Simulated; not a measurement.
**AlP2H (triplet): wB97X-V, wB97M-V, B2PLYP, RPA-PBE over vertical spin and charge gaps and displaced geometries, cc-pVDZ**

How well do these functionals follow the top wave-function level for AlP2H (triplet) over vertical spin and charge gaps and displaced geometries?

Program: an electronic-structure code, Gaussian basis. Level of theory: cc-pVDZ, all electrons in the functionals, frozen cores in the correlation of double hybrids and RPA. These are calculated values, not measurements.

Plan: wB97X-V, wB97M-V, B2PLYP, RPA-PBE, at charge 0, triplet; charge 0, singlet; charge 0, quintet; charge 1, doublet; charge 1, quartet; displaced geometry v1; displaced geometry v2 (not every functional at every point).

23 further runs of the same task are left out: 1 for a known fault of the program, 9 that didn't finish, 13 set aside as unsound or not needed.

### Step 1. What is computed

The geometry is a PBE0/def2-TZVP stationary point (not a proven minimum).

4 atoms, charge 0, spin multiplicity 3.

Atoms are counted from 1 here; the program's logs count them from 0.

Bond lengths: P1–Al2 2.241 Å, Al2–P3 2.191 Å, P3–H4 1.438 Å. Angles: P1–Al2–P3 179.9°, Al2–P3–H4 82.1°.

No dispersion term is added; wB97X-V, wB97M-V hold VV10 nonlocal correlation.

The geometry shown and the zero of energy belong to the point charge 0, triplet. The yardstick, UCCSD(T), and other wave-function levels (R restricted, U unrestricted, valence and pair active spaces) come from earlier runs.

### Step 2. wB97X-V, charge 0, triplet

File in.yaml:

```yaml
crystal:
  periodic: [false, false, false]
  atoms:
    - {symbol: P, position_ang: [0.000007, -0.304246, 2.733079]}
    - {symbol: Al, position_ang: [-0.000015, -0.348696, 0.492088]}
    - {symbol: P, position_ang: [0.000008, -0.387284, -1.698244]}
    - {symbol: H, position_ang: [0.000000, 1.040227, -1.526924]}
basis:
  gaussian: {orbitals: cc-pVDZ}
magnetization: {spin_polarized: true, initial_magnetization: 2}
hamiltonian: {xc: {name: wB97X-V}}
```

Started as:

```
> dft run in.yaml --threads 1 --pin off --events-out ev --progress --plain --max-ram 2393MiB
```

What it wrote, shortened:

```text
Functional definition: wB97X-V
  name "wB97X-V"
  cite "Mardirossian & Head-Gordon, Phys. Chem. Chem. Phys. 16, 9904 (2014) doi:10.1039/C3CP54374A"
  cite "Becke, J. Chem. Phys. 107, 8554 (1997) doi:10.1063/1.475007"
  cite "Vydrov & Van Voorhis, J. Chem. Phys. 133, 244103 (2010) doi:10.1063/1.3521275"
[...]
      + integral(e_c_pw_opposite_spin*poly(b97_u_opposite, cos0, cos1)) + vv10(b, c)
612 factors; integrals over basis functions are off by at most 9.8e-4 eV
189 factors; integrals over basis functions are off by at most 1.9e-5 eV
[...]
mean field -25184.11833697 eV, -925.4992784753 hartree, gradient 6.2e-6 eV, S^2 2.072441; 6 other end points of the search recorded, 0 dependent functions left out
reference -25184.11833586 eV, -925.4992784343 hartree; 23, 21 occupied and 36, 38 virtual orbitals, 612 factors
Total energy: -25184.11833586 eV, -925.4992784343 hartree
```

Run time: 24 s. Hardware: 1 thread of Arm Neoverse V1, shared host.

From the report: ⟨S²⟩ of the determinant 2.072 (pure triplet: 2.00).

### Step 3. wB97X-V, charge 0, quintet

in.yaml: that of step 2 with these lines changed.

```diff
@@ -9,3 +9,3 @@
   gaussian: {orbitals: cc-pVDZ}
-magnetization: {spin_polarized: true, initial_magnetization: 2}
+magnetization: {spin_polarized: true, initial_magnetization: 4}
 hamiltonian: {xc: {name: wB97X-V}}
```

Launched as before.

What it wrote, shortened:

```text
Functional definition: wB97X-V
  name "wB97X-V"
  cite "Mardirossian & Head-Gordon, Phys. Chem. Chem. Phys. 16, 9904 (2014) doi:10.1039/C3CP54374A"
  cite "Becke, J. Chem. Phys. 107, 8554 (1997) doi:10.1063/1.475007"
  cite "Vydrov & Van Voorhis, J. Chem. Phys. 133, 244103 (2010) doi:10.1063/1.3521275"
[...]
      + integral(e_c_pw_opposite_spin*poly(b97_u_opposite, cos0, cos1)) + vv10(b, c)
612 factors; integrals over basis functions are off by at most 9.8e-4 eV
189 factors; integrals over basis functions are off by at most 1.9e-5 eV
[...]
mean field -25181.35877836 eV, -925.3978665669 hartree, gradient 1.3e-5 eV, S^2 6.008288; 6 other end points of the search recorded, 0 dependent functions left out
reference -25181.35877902 eV, -925.3978665910 hartree; 24, 20 occupied and 35, 39 virtual orbitals, 612 factors
Total energy: -25181.35877902 eV, -925.3978665910 hartree
```

Wall time 23 s (1 thread of Arm Neoverse V1, shared host).

From the report: ⟨S²⟩ of the determinant 6.008 (pure quintet: 6.00).

From charge 0, triplet: +266.3 kJ/mol.

### Step 4. wB97X-V, displaced geometry v1

File in.yaml:

```yaml
crystal:
  periodic: [false, false, false]
  atoms:
    - {symbol: P, position_ang: [0.002344, -0.306091, 2.755300]}
    - {symbol: Al, position_ang: [0.001489, -0.366683, 0.503156]}
    - {symbol: P, position_ang: [0.049476, -0.345961, -1.729789]}
    - {symbol: H, position_ang: [-0.053309, 1.018735, -1.528667]}
basis:
  gaussian: {orbitals: cc-pVDZ}
magnetization: {spin_polarized: true, initial_magnetization: 2}
hamiltonian: {xc: {name: wB97X-V}}
```

Launched as before.

What it wrote, shortened:

```text
Functional definition: wB97X-V
  name "wB97X-V"
  cite "Mardirossian & Head-Gordon, Phys. Chem. Chem. Phys. 16, 9904 (2014) doi:10.1039/C3CP54374A"
  cite "Becke, J. Chem. Phys. 107, 8554 (1997) doi:10.1063/1.475007"
  cite "Vydrov & Van Voorhis, J. Chem. Phys. 133, 244103 (2010) doi:10.1063/1.3521275"
[...]
      + integral(e_c_pw_opposite_spin*poly(b97_u_opposite, cos0, cos1)) + vv10(b, c)
612 factors; integrals over basis functions are off by at most 7.6e-4 eV
189 factors; integrals over basis functions are off by at most 1.9e-5 eV
[...]
mean field -25184.05249864 eV, -925.4968589610 hartree, gradient 2.2e-5 eV, S^2 2.091127; 6 other end points of the search recorded, 0 dependent functions left out
reference -25184.05249757 eV, -925.4968589218 hartree; 23, 21 occupied and 36, 38 virtual orbitals, 612 factors
Total energy: -25184.05249757 eV, -925.4968589218 hartree
```

Wall time 26 s (1 thread of Arm Neoverse V1, shared host).

From the report: ⟨S²⟩ of the determinant 2.091 (pure triplet: 2.00).

From charge 0, triplet: +6.4 kJ/mol.

### Step 5. wB97M-V, charge 0, triplet

File in.yaml:

```yaml
crystal:
  periodic: [false, false, false]
  atoms:
    - {symbol: P, position_ang: [0.000007, -0.304246, 2.733079]}
    - {symbol: Al, position_ang: [-0.000015, -0.348696, 0.492088]}
    - {symbol: P, position_ang: [0.000008, -0.387284, -1.698244]}
    - {symbol: H, position_ang: [0.000000, 1.040227, -1.526924]}
basis:
  gaussian: {orbitals: cc-pVDZ}
magnetization: {spin_polarized: true, initial_magnetization: 2}
hamiltonian: {xc: {name: wB97M-V}}
output: {forces: true, orbitals: {seedname: orbitals}}
```

Launched as before.

What it wrote:

```text
Functional definition: wB97M-V
  name "wB97M-V"
  cite "Mardirossian & Head-Gordon, J. Chem. Phys. 144, 214110 (2016) doi:10.1063/1.4952647"
  cite "Becke, J. Chem. Phys. 107, 8554 (1997) doi:10.1063/1.475007"
  cite "Vydrov & Van Voorhis, J. Chem. Phys. 133, 244103 (2010) doi:10.1063/1.3521275"
  # Of w^i u^j: cxij and so on, Table III.
  parameter omega = 0.3/bohr
  parameter cx = 0.15
  parameter cx01 = 1.007
  parameter cx10 = 0.259
  parameter css00 = 0.443
  parameter css04 = -1.437
  parameter css10 = -4.535
  parameter css20 = -3.390
  parameter css43 = 4.278
  parameter cos00 = 1.000
  parameter cos10 = 1.358
  parameter cos20 = 2.924
  parameter cos21 = -8.812
  parameter cos60 = -1.390
  parameter cos61 = 9.142
  parameter b = 6.0
  parameter c = 0.01
  gx(w, u) = 1 - cx + cx01*u + cx10*w
  gss(w, u) = css00 + css04*u^4 + css10*w + css20*w^2 + css43*w^4*u^3
  gos(w, u) = cos00 + cos10*w + (cos20 + cos21*u)*w^2 + (cos60 + cos61*u)*w^6
  exchange = spin_sum(e_x_unif_sr(omega)*gx(b97_w, b97_u_x)) + cx*exact_x_sr(omega) + exact_x_lr(omega)
  correlation = spin_sum(e_c_pw_mod_same_spin*gss(b97_w, b97_u_same))
      + integral(e_c_pw_mod_opposite_spin*gos(b97_w_opposite, b97_u_opposite)) + vv10(b, c)
612 factors; integrals over basis functions are off by at most 9.8e-4 eV
189 factors; integrals over basis functions are off by at most 1.9e-5 eV
mean field evaluation 1: about -25185.6726 eV, gradient 1.1e1 eV
mean field evaluation 2: about -25185.8392 eV, gradient 1.1e1 eV
mean field evaluation 4: about -25186.9003 eV, gradient 6.8e-1 eV
mean field evaluation 8: about -25186.9582 eV, gradient 1.0e-1 eV
mean field evaluation 16: about -25186.9590 eV, gradient 7.3e-3 eV
mean field evaluation 32: about -25186.9590 eV, gradient 3.5e-5 eV
mean field -25186.95903535 eV, -925.6036722151 hartree, gradient 3.5e-5 eV, S^2 2.040733; 6 other end points of the search recorded, 0 dependent functions left out
the calculation of the forces begins
reference -25186.95907315 eV, -925.6036736041 hartree; 23, 21 occupied and 36, 38 virtual orbitals, 612 factors
Total energy: -25186.95907315 eV, -925.6036736041 hartree
Atom 0 at     0.000007    -0.304246     2.733079 Å, force    -0.000004     0.015399     0.434937 eV/Å
Atom 1 at    -0.000015    -0.348696     0.492088 Å, force     0.000015    -0.019730    -0.751938 eV/Å
Atom 2 at     0.000008    -0.387284    -1.698244 Å, force    -0.000010    -0.209948     0.278722 eV/Å
Atom 3 at     0.000000     1.040227    -1.526924 Å, force    -0.000001     0.214279     0.038279 eV/Å
Dipole moment:    -0.000009     0.062485     0.405783 e Å
```

It took 28 s on 1 thread of Arm Neoverse V1, shared host; peak memory 0.27 GiB.

From the report: ⟨S²⟩ of the determinant 2.041 (pure triplet: 2.00).

### Step 6. wB97M-V, charge 0, singlet

in.yaml: that of step 5 with these lines changed.

```diff
@@ -9,4 +9,4 @@
   gaussian: {orbitals: cc-pVDZ}
-magnetization: {spin_polarized: true, initial_magnetization: 2}
+magnetization: {spin_polarized: true, initial_magnetization: 0}
 hamiltonian: {xc: {name: wB97M-V}}
-output: {forces: true, orbitals: {seedname: orbitals}}
+output: {orbitals: {seedname: orbitals}}
```

The command is unchanged.

What it wrote, shortened:

```text
Functional definition: wB97M-V
  name "wB97M-V"
  cite "Mardirossian & Head-Gordon, J. Chem. Phys. 144, 214110 (2016) doi:10.1063/1.4952647"
  cite "Becke, J. Chem. Phys. 107, 8554 (1997) doi:10.1063/1.475007"
  cite "Vydrov & Van Voorhis, J. Chem. Phys. 133, 244103 (2010) doi:10.1063/1.3521275"
  # Of w^i u^j: cxij and so on, Table III.
[...]
  gx(w, u) = 1 - cx + cx01*u + cx10*w
[...]
612 factors; integrals over basis functions are off by at most 9.8e-4 eV
189 factors; integrals over basis functions are off by at most 1.9e-5 eV
[...]
mean field -25186.68443960 eV, -925.5935810074 hartree, gradient 4.5e-6 eV, S^2 1.046357; 11 other end points of the search recorded, 0 dependent functions left out
reference -25186.68447723 eV, -925.5935823904 hartree; 22, 22 occupied and 37, 37 virtual orbitals, 612 factors
Total energy: -25186.68447723 eV, -925.5935823904 hartree
```

Run time: 96 s. Hardware: 1 thread of Arm Neoverse V1, shared host; peak memory 0.29 GiB.

From the report: ⟨S²⟩ of the determinant 1.046 (pure singlet: 0.00). The determinant is far from a pure spin state, so its energy mixes those of several spin states (harmless only where they are near-degenerate, as at dissociation).

From charge 0, triplet: +26.5 kJ/mol.

### Step 7. wB97M-V, charge 0, quintet

in.yaml: that of step 6 with these lines changed.

```diff
@@ -9,4 +9,4 @@
   gaussian: {orbitals: cc-pVDZ}
-magnetization: {spin_polarized: true, initial_magnetization: 0}
+magnetization: {spin_polarized: true, initial_magnetization: 4}
 hamiltonian: {xc: {name: wB97M-V}}
-output: {orbitals: {seedname: orbitals}}
+output: {forces: true, orbitals: {seedname: orbitals}}
```

Launched as before.

What it wrote:

```text
Functional definition: wB97M-V
  name "wB97M-V"
  cite "Mardirossian & Head-Gordon, J. Chem. Phys. 144, 214110 (2016) doi:10.1063/1.4952647"
  cite "Becke, J. Chem. Phys. 107, 8554 (1997) doi:10.1063/1.475007"
  cite "Vydrov & Van Voorhis, J. Chem. Phys. 133, 244103 (2010) doi:10.1063/1.3521275"
  # Of w^i u^j: cxij and so on, Table III.
  parameter omega = 0.3/bohr
  parameter cx = 0.15
  parameter cx01 = 1.007
  parameter cx10 = 0.259
  parameter css00 = 0.443
  parameter css04 = -1.437
  parameter css10 = -4.535
  parameter css20 = -3.390
  parameter css43 = 4.278
  parameter cos00 = 1.000
  parameter cos10 = 1.358
  parameter cos20 = 2.924
  parameter cos21 = -8.812
  parameter cos60 = -1.390
  parameter cos61 = 9.142
  parameter b = 6.0
  parameter c = 0.01
  gx(w, u) = 1 - cx + cx01*u + cx10*w
  gss(w, u) = css00 + css04*u^4 + css10*w + css20*w^2 + css43*w^4*u^3
  gos(w, u) = cos00 + cos10*w + (cos20 + cos21*u)*w^2 + (cos60 + cos61*u)*w^6
  exchange = spin_sum(e_x_unif_sr(omega)*gx(b97_w, b97_u_x)) + cx*exact_x_sr(omega) + exact_x_lr(omega)
  correlation = spin_sum(e_c_pw_mod_same_spin*gss(b97_w, b97_u_same))
      + integral(e_c_pw_mod_opposite_spin*gos(b97_w_opposite, b97_u_opposite)) + vv10(b, c)
612 factors; integrals over basis functions are off by at most 9.8e-4 eV
189 factors; integrals over basis functions are off by at most 1.9e-5 eV
mean field evaluation 1: about -25183.7555 eV, gradient 6.6e0 eV
mean field evaluation 2: about -25184.1040 eV, gradient 2.9e0 eV
mean field evaluation 4: about -25184.1709 eV, gradient 6.9e-1 eV
mean field evaluation 8: about -25184.2251 eV, gradient 1.1e-1 eV
mean field evaluation 16: about -25184.2279 eV, gradient 1.6e-2 eV
mean field evaluation 32: about -25184.2280 eV, gradient 6.8e-5 eV
mean field -25184.22800056 eV, -925.5033085377 hartree, gradient 1.1e-5 eV, S^2 6.005002; 6 other end points of the search recorded, 0 dependent functions left out
the calculation of the forces begins
reference -25184.22803681 eV, -925.5033098699 hartree; 24, 20 occupied and 35, 39 virtual orbitals, 612 factors
Total energy: -25184.22803681 eV, -925.5033098699 hartree
Atom 0 at     0.000007    -0.304246     2.733079 Å, force     0.000178    -0.239391     2.625841 eV/Å
Atom 1 at    -0.000015    -0.348696     0.492088 Å, force    -0.000366     0.653212     0.580180 eV/Å
Atom 2 at     0.000008    -0.387284    -1.698244 Å, force     0.000200    -0.463815    -3.302742 eV/Å
Atom 3 at     0.000000     1.040227    -1.526924 Å, force    -0.000011     0.049994     0.096721 eV/Å
Dipole moment:     0.000051    -0.054491    -0.007889 e Å
```

It took 32 s on 1 thread of Arm Neoverse V1, shared host; peak memory 0.27 GiB.

From the report: ⟨S²⟩ of the determinant 6.005 (pure quintet: 6.00).

From charge 0, triplet: +263.5 kJ/mol.

### Step 8. wB97M-V, charge 1, doublet

in.yaml: that of step 7 with these lines changed.

```diff
@@ -9,3 +9,4 @@
   gaussian: {orbitals: cc-pVDZ}
-magnetization: {spin_polarized: true, initial_magnetization: 4}
+total_charge: 1
+magnetization: {spin_polarized: true, initial_magnetization: 1}
 hamiltonian: {xc: {name: wB97M-V}}
```

Launched as before.

What it wrote:

```text
Functional definition: wB97M-V
  name "wB97M-V"
  cite "Mardirossian & Head-Gordon, J. Chem. Phys. 144, 214110 (2016) doi:10.1063/1.4952647"
  cite "Becke, J. Chem. Phys. 107, 8554 (1997) doi:10.1063/1.475007"
  cite "Vydrov & Van Voorhis, J. Chem. Phys. 133, 244103 (2010) doi:10.1063/1.3521275"
  # Of w^i u^j: cxij and so on, Table III.
  parameter omega = 0.3/bohr
  parameter cx = 0.15
  parameter cx01 = 1.007
  parameter cx10 = 0.259
  parameter css00 = 0.443
  parameter css04 = -1.437
  parameter css10 = -4.535
  parameter css20 = -3.390
  parameter css43 = 4.278
  parameter cos00 = 1.000
  parameter cos10 = 1.358
  parameter cos20 = 2.924
  parameter cos21 = -8.812
  parameter cos60 = -1.390
  parameter cos61 = 9.142
  parameter b = 6.0
  parameter c = 0.01
  gx(w, u) = 1 - cx + cx01*u + cx10*w
  gss(w, u) = css00 + css04*u^4 + css10*w + css20*w^2 + css43*w^4*u^3
  gos(w, u) = cos00 + cos10*w + (cos20 + cos21*u)*w^2 + (cos60 + cos61*u)*w^6
  exchange = spin_sum(e_x_unif_sr(omega)*gx(b97_w, b97_u_x)) + cx*exact_x_sr(omega) + exact_x_lr(omega)
  correlation = spin_sum(e_c_pw_mod_same_spin*gss(b97_w, b97_u_same))
      + integral(e_c_pw_mod_opposite_spin*gos(b97_w_opposite, b97_u_opposite)) + vv10(b, c)
612 factors; integrals over basis functions are off by at most 9.8e-4 eV
189 factors; integrals over basis functions are off by at most 1.9e-5 eV
mean field evaluation 1: about -25172.9283 eV, gradient 2.1e1 eV
mean field evaluation 2: about -25138.2283 eV, gradient 5.8e1 eV
mean field evaluation 4: about -25177.8402 eV, gradient 4.0e0 eV
mean field evaluation 8: about -25177.9726 eV, gradient 1.1e0 eV
mean field evaluation 16: about -25179.3888 eV, gradient 4.2e-4 eV
mean field evaluation 32: about -25179.3888 eV, gradient 1.1e-3 eV
mean field evaluation 64: about -25178.9208 eV, gradient 1.4e-1 eV
mean field -25179.38882388 eV, -925.3254720748 hartree, gradient 2.4e-5 eV, S^2 1.722121; 5 other end points of the search recorded, 0 dependent functions left out
the calculation of the forces begins
reference -25179.38886224 eV, -925.3254734844 hartree; 22, 21 occupied and 37, 38 virtual orbitals, 612 factors
Total energy: -25179.38886224 eV, -925.3254734844 hartree
Atom 0 at     0.000007    -0.304246     2.733079 Å, force    -0.000001     0.017477     0.729490 eV/Å
Atom 1 at    -0.000015    -0.348696     0.492088 Å, force    -0.000005    -0.052965     0.659973 eV/Å
Atom 2 at     0.000008    -0.387284    -1.698244 Å, force     0.000006    -0.149665    -1.324391 eV/Å
Atom 3 at     0.000000     1.040227    -1.526924 Å, force    -0.000000     0.185154    -0.065072 eV/Å
Dipole moment:    -0.000013     0.079871     0.016182 e Å
```

Wall time 74 s (1 thread of Arm Neoverse V1, shared host); peak memory 0.28 GiB.

From the report: ⟨S²⟩ of the determinant 1.722 (pure doublet: 0.75). The determinant is far from a pure spin state, so its energy mixes those of several spin states (harmless only where they are near-degenerate, as at dissociation).

From charge 0, triplet: +730.4 kJ/mol.

[end of part 1 of 3]
